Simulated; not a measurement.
# AlLiH (doublet): one geometry, many settings at scale of all distances = 1.106

What do other methods and options give for AlLiH (doublet) at this geometry, and how long do they take?

Computed with an electronic-structure code, Gaussian basis. Level: the settings change from run to run.

26 further runs of the same task are left out: 16 for a known fault of the program, 8 that didn't finish, 2 set aside as unsound or not needed. Runs told in other sessions of the task aren't counted.

### 1 What is computed

The geometry derives from a PBE0/def2-TZVP stationary point (not a proven minimum). All distances are scaled together.

3 atoms, charge 0, spin multiplicity 2.

Atoms are counted from 1 here; the program's logs count them from 0.

Bond lengths: Al1–H3 1.801 Å.

### 2 NEVPT4(SD)(3,4)/cc-pVDZ

File in.yaml:

```yaml
crystal:
  periodic: [false, false, false]
  atoms:
    - {symbol: Al, position_ang: [0.000000, -0.091993, 0.537955]}
    - {symbol: Li, position_ang: [0.000000, 0.196213, -2.363957]}
    - {symbol: H, position_ang: [0.000000, 1.111361, 1.878458]}
basis:
  gaussian: {orbitals: cc-pVDZ}
magnetization: {spin_polarized: false, initial_magnetization: 1}
correlation: {method: fic_nevpt4_sd, electrons: outside_noble_gas, active_space: {window: {electrons: 3, orbitals: 4}}}
```

The run is started by

```console
> dft run in.yaml --threads 1 --pin off --events-out ev --progress --plain --max-ram 2393MiB
```

Log:

```text
Functional definition: HF
  name "HF"
  cite "Fock, Z. Phys. 61, 126 (1930) doi:10.1007/BF01340294"
  parent pbe
  exchange = exact_x
  correlation = 0
354 factors; integrals over basis functions are off by at most 1.2e-3 eV
mean field evaluation 1: about -6799.3471 eV, gradient 6.3e0 eV
mean field evaluation 2: about -6799.3607 eV, gradient 6.3e0 eV
mean field evaluation 4: about -6799.7997 eV, gradient 5.8e-1 eV
mean field evaluation 8: about -6799.8110 eV, gradient 2.2e-1 eV
mean field evaluation 16: about -6799.8202 eV, gradient 5.0e-6 eV
mean field evaluation 32: about -6799.6858 eV, gradient 3.5e0 eV
mean field evaluation 64: about -6799.7016 eV, gradient 8.6e-1 eV
mean field evaluation 96: about -6799.6858 eV, gradient 3.5e0 eV
mean field -6799.82024855 eV, -249.8887850506 hartree, gradient 5.0e-6 eV, S^2 0.750000; 12 other end points of the search recorded, 0 dependent functions left out
reference -6799.82024855 eV, -249.8887850506 hartree; 9, 8 occupied and 28, 29 virtual orbitals, 354 factors
state -6800.50374612 eV, -249.9139031230 hartree
state -6800.50374612 eV, -249.9139031230 hartree; corrected -6802.03996800 eV, -249.9703582356 hartree
state -6800.40223925 eV, -249.9101728142 hartree
state -6800.40223925 eV, -249.9101728142 hartree; corrected -6802.10451018 eV, -249.9727301172 hartree
state -6800.40223925 eV, -249.9101728142 hartree; corrected -6802.10451018 eV, -249.9727301172 hartree
WARN: the results are in doubt because another end's mean lies 0.102 eV lower, and its corrected mean 0.065 eV higher
Total energy: -6802.10451018 eV, -249.9727301172 hartree
In doubt: another end's mean lies 0.102 eV lower, and its corrected mean 0.065 eV higher
```

Wall time 1.7 s (1 thread of Intel Xeon at 2.60GHz, shared host).

From the report: 24 determinants; active occupations 1.96, 1.00, 0.03, 0.01. The program marks this result as in doubt; its last lines say why.

### 3 CASSCF(3,10)/cc-pVDZ

Edit in.yaml of step 2 so:

```diff
@@ -9,2 +9,4 @@
 magnetization: {spin_polarized: false, initial_magnetization: 1}
-correlation: {method: fic_nevpt4_sd, electrons: outside_noble_gas, active_space: {window: {electrons: 3, orbitals: 4}}}
+correlation: {active_space: {window: {electrons: 3, orbitals: 10}, states: [{multiplicity: 2, weights: [1, 1, 1]}]}}
+scf: {lower_state_search: full}
+output: {forces: true}
```

Launched as before.

Log (excerpt; [...] marks lines left out):

```text
Functional definition: HF
  name "HF"
  cite "Fock, Z. Phys. 61, 126 (1930) doi:10.1007/BF01340294"
  parent pbe
[...]
669 factors; integrals over basis functions are off by at most 2.0e-7 eV
[...]
mean field -6799.82025693 eV, -249.8887853585 hartree, gradient 5.0e-6 eV, S^2 0.750000; 13 other end points of the search recorded, 0 dependent functions left out
reference -6799.82025693 eV, -249.8887853585 hartree; 9, 8 occupied and 28, 29 virtual orbitals, 669 factors
state -6800.96324916 eV, -249.9307895481 hartree
state -6800.36683159 eV, -249.9088716067 hartree
state -6799.91016046 eV, -249.8920892523 hartree
[...]
Total energy: -6800.41341374 eV, -249.9105834690 hartree
Atom 0 at     0.000000    -0.091993     0.537955 Å, force     0.000000     1.292478     0.584895 eV/Å
Atom 1 at     0.000000     0.196213    -2.363957 Å, force    -0.000000    -0.156648     0.397934 eV/Å
Atom 2 at     0.000000     1.111361     1.878458 Å, force    -0.000000    -1.135830    -0.982829 eV/Å
Dipole moment:    -0.000000    -0.039631    -0.702290 e Å
```

Wall time 3.2 s (1 thread of Intel Xeon at 2.60GHz, shared host).

From the report: 450 determinants; active occupations (of the averaged states) 1.87, 0.37, 0.35, 0.34, 0.02, 0.01, 0.01, 0.01, 0.01, 0.01.

### 4 CASCI(1,7)/cc-pVDZ

File in.yaml:

```yaml
crystal:
  periodic: [false, false, false]
  atoms:
    - {symbol: Al, position_ang: [0.000000, -0.091993, 0.537955]}
    - {symbol: Li, position_ang: [0.000000, 0.196213, -2.363957]}
    - {symbol: H, position_ang: [0.000000, 1.111361, 1.878458]}
basis:
  gaussian: {orbitals: cc-pVDZ}
magnetization: {spin_polarized: false, initial_magnetization: 1}
correlation: {active_space: {window: {electrons: 1, orbitals: 7}, fixed_orbitals: true, states: [{multiplicity: 2, weights: [1, 1, 0.5]}]}}
```

Launched as before.

Log (excerpt; [...] marks lines left out):

```text
Functional definition: HF
  name "HF"
  cite "Fock, Z. Phys. 61, 126 (1930) doi:10.1007/BF01340294"
  parent pbe
[...]
669 factors; integrals over basis functions are off by at most 2.0e-7 eV
[...]
mean field -6799.82025693 eV, -249.8887853585 hartree, gradient 5.0e-6 eV, S^2 0.750000; 10 other end points of the search recorded, 0 dependent functions left out
reference -6799.82025693 eV, -249.8887853585 hartree; 9, 8 occupied and 28, 29 virtual orbitals, 669 factors
state -6799.82025693 eV, -249.8887853585 hartree
state -6799.13307158 eV, -249.8635317628 hartree
state -6798.49518540 eV, -249.8400898779 hartree
Total energy: -6799.28036849 eV, -249.8689448241 hartree
```

Wall time 0.69 s (1 thread of Intel Xeon at 2.60GHz, shared host).

From the report: 5 determinants; active occupations (of the averaged states) 0.40, 0.40, 0.20, 0.00, 0.00, 0.00, 0.00.

### 5 MP2 on ROHF/6-31G

File in.yaml:

```yaml
crystal:
  periodic: [false, false, false]
  atoms:
    - {symbol: Al, position_ang: [0.000000, -0.091993, 0.537955]}
    - {symbol: Li, position_ang: [0.000000, 0.196213, -2.363957]}
    - {symbol: H, position_ang: [0.000000, 1.111361, 1.878458]}
basis:
  gaussian: {orbitals: 6-31G}
magnetization: {spin_polarized: false, initial_magnetization: 1}
hamiltonian: {pseudopotentials: {relativity: scalar}}
correlation: {method: mp2, electrons: outside_noble_gas}
scf: {lower_state_search: off}
```

Launched as before.

Log (excerpt; [...] marks lines left out):

```text
Functional definition: HF
  name "HF"
  cite "Fock, Z. Phys. 61, 126 (1930) doi:10.1007/BF01340294"
  parent pbe
[...]
296 factors; integrals over basis functions are off by at most 1.5e-4 eV
[...]
mean field -6809.91525293 eV, -250.2597696189 hartree, gradient 1.4e-6 eV, S^2 0.750000; 0 other end points of the search recorded, 0 dependent functions left out
6 core orbitals not correlated: weight in the atoms' cores, before any rotation towards them, 1.000 or more for the frozen orbitals, at most 0.000 for the correlated occupied ones
reference -6809.91525293 eV, -250.2597696189 hartree; 3, 2 occupied and 15, 16 virtual orbitals, 296 factors
second order -0.92611452 eV of doubles, -0.03710599 eV of singles
Total energy: -6810.87847344 eV, -250.2951673197 hartree
Relativity: scalar
Checks for a lower state left out: stability, starts, cluster_reference, orbital_swaps, neighbouring_geometries, increment
```

Run time: 0.15 s. Hardware: 1 thread of Intel Xeon at 2.60GHz, shared host.

### 6 CCSD(T) on ROHF/cc-pVDZ

File in.yaml:

```yaml
crystal:
  periodic: [false, false, false]
  atoms:
    - {symbol: Al, position_ang: [0.000000, -0.091993, 0.537955]}
    - {symbol: Li, position_ang: [0.000000, 0.196213, -2.363957]}
    - {symbol: H, position_ang: [0.000000, 1.111361, 1.878458]}
basis:
  gaussian: {orbitals: cc-pVDZ}
magnetization: {spin_polarized: false, initial_magnetization: 1}
correlation: {method: ccsd_t, electrons: valence}
accuracy: high
output: {forces: true}
```

The command is unchanged.

Log (excerpt; [...] marks lines left out):

```text
Functional definition: HF
  name "HF"
  cite "Fock, Z. Phys. 61, 126 (1930) doi:10.1007/BF01340294"
  parent pbe
[...]
742 factors; integrals over basis functions are off by at most 3.2e-9 eV
[...]
mean field -6799.82025694 eV, -249.8887853587 hartree, gradient 1.1e-8 eV, S^2 0.750000; 18 other end points of the search recorded, 0 dependent functions left out
[...]
determinant -6799.82025694 eV, -249.8887853587 hartree, with singles and doubles -6802.12944959 eV, -249.9736466236 hartree
determinant -6799.25993610 eV, -249.8681939477 hartree, with singles and doubles -6801.59144619 eV, -249.9538753631 hartree
determinant -6798.81964612 eV, -249.8520135895 hartree, with singles and doubles -6801.09114527 eV, -249.9354896434 hartree
determinant -6797.79675013 eV, -249.8144228551 hartree, with singles and doubles -6800.06970983 eV, -249.8979525834 hartree
[...]
5 core orbitals not correlated: weight in the atoms' cores, before any rotation towards them, 1.000 or more for the frozen orbitals, at most 0.000 for the correlated occupied ones
reference -6799.82025694 eV, -249.8887853587 hartree; 4, 3 occupied and 28, 29 virtual orbitals, 742 factors
second order -1.65139264 eV of doubles, -0.05678029 eV of singles
cycle   1  -2.30909599 eV  change   -3.0e-7 eV  update   2.4e-6
[...]
cycle  19  -2.30909663 eV  change  -2.1e-10 eV  update  6.1e-10
perturbative correction -0.06020533 eV, -0.0022125052 hartree
[...]
Total energy: -6802.18955890 eV, -249.9758555997 hartree
Atom 0 at     0.000000    -0.091993     0.537955 Å, force    -0.000000     0.767852     0.607010 eV/Å
Atom 1 at     0.000000     0.196213    -2.363957 Å, force     0.000000     0.016559     0.403332 eV/Å
Atom 2 at     0.000000     1.111361     1.878458 Å, force     0.000000    -0.784410    -1.010342 eV/Å
Dipole moment:    -0.000000    -0.218890    -1.089009 e Å
```

Wall time 6 s (1 thread of Intel Xeon at 2.60GHz, shared host).

From the report: correlation -2.3693 eV; T1 0.026; largest double amplitude 0.04.

### 7 CCSD(T) on UHF/pcseg-2

Edit in.yaml of step 6 so:

```diff
@@ -7,6 +7,5 @@
 basis:
-  gaussian: {orbitals: cc-pVDZ}
-magnetization: {spin_polarized: false, initial_magnetization: 1}
+  gaussian: {orbitals: pcseg-2}
+magnetization: {spin_polarized: true, initial_magnetization: 1}
 correlation: {method: ccsd_t, electrons: valence}
-accuracy: high
 output: {forces: true}
```

Launched as before.

Log (excerpt; [...] marks lines left out):

```text
Functional definition: HF
  name "HF"
  cite "Fock, Z. Phys. 61, 126 (1930) doi:10.1007/BF01340294"
  parent pbe
[...]
453 factors; integrals over basis functions are off by at most 1.2e-3 eV
[...]
mean field -6799.88187338 eV, -249.8910497214 hartree, gradient 3.9e-6 eV, S^2 0.812169; 15 other end points of the search recorded, 0 dependent functions left out
determinant -6799.88187338 eV, -249.8910497214 hartree, with singles and doubles -6802.48728625 eV, -249.9867968782 hartree
determinant -6799.26626676 eV, -249.8684265951 hartree, with singles and doubles -6801.90825813 eV, -249.9655179871 hartree
determinant -6798.81848870 eV, -249.8519710552 hartree, with singles and doubles -6801.45033841 eV, -249.9486897481 hartree
determinant -6797.79219410 eV, -249.8142554241 hartree, with singles and doubles -6800.41696131 eV, -249.9107138399 hartree
[...]
5 core orbitals not correlated: weight in the atoms' cores, before any rotation towards them, 1.000 or more for the frozen orbitals, at most 0.000 for the correlated occupied ones
reference -6799.88187338 eV, -249.8910497214 hartree; 4, 3 occupied and 54, 55 virtual orbitals, 453 factors
second order -1.94104777 eV of doubles, -0.00000000 eV of singles
cycle   1  -2.54404930 eV  change   -1.3e-4 eV  update   1.7e-3
[...]
cycle  14  -2.54485115 eV  change    1.9e-7 eV  update   3.1e-7
perturbative correction -0.05902144 eV, -0.0021689978 hartree
[...]
Total energy: -6802.48574597 eV, -249.9867402738 hartree
Atom 0 at     0.000000    -0.091993     0.537955 Å, force    -0.000000     0.856678     0.641840 eV/Å
Atom 1 at     0.000000     0.196213    -2.363957 Å, force    -0.000000     0.014190     0.476664 eV/Å
Atom 2 at     0.000000     1.111361     1.878458 Å, force    -0.000000    -0.870868    -1.118503 eV/Å
Dipole moment:     0.000000    -0.266125    -1.069392 e Å
```

Run time: 12 s. Hardware: 1 thread of Intel Xeon at 2.60GHz, shared host; peak memory 0.27 GiB.

From the report: ⟨S²⟩ of the determinant 0.812 (pure doublet: 0.75); correlation -2.6039 eV; T1 0.029; largest double amplitude 0.05.

### 8 All runs side by side

Where basis and cores are those of an earlier FCI/cc-pVDZ run (-6802.2049 eV), and the records show the same count of frozen orbitals and kind of state, the miss against it is given; a blank cell means that this couldn't be shown. † marks a result that the program doubts.

| level | correlated | functions | energy (eV) | from FCI (meV) | time |
| --- | --- | --- | --- | --- | --- |
| NEVPT4(SD)(3,4)/cc-pVDZ † | outside noble gas | 37 | -6802.1045 | 100.3 | 1.7 s |
| CASSCF(3,10)/cc-pVDZ (mean of several states) |  | 37 | -6800.4134 |  | 3.2 s |
| CASCI(1,7)/cc-pVDZ (mean of several states) |  | 37 | -6799.2804 |  | 0.69 s |
| MP2 on ROHF/6-31G (relativity set) | outside noble gas | 24 | -6810.8785 |  | 0.15 s |
| CCSD(T) on ROHF/cc-pVDZ | valence | 37 | -6802.1896 |  | 6 s |
| CCSD(T) on UHF/pcseg-2 | valence | 63 | -6802.4857 |  | 12 s |

### 9 What came out

| quantity | value |
| --- | --- |
| runs | 6 |
| quickest | MP2 on ROHF/6-31G (relativity set), 0.15 s |
| slowest | CCSD(T) on UHF/pcseg-2, 12 s |

In words: Total energies in different bases, with other cores or another treatment of relativity can't be set against each other. CCSD(T) on UHF/pcseg-2 took 77 times as long as MP2 on ROHF/6-31G (relativity set); the jobs differ in more than the method.
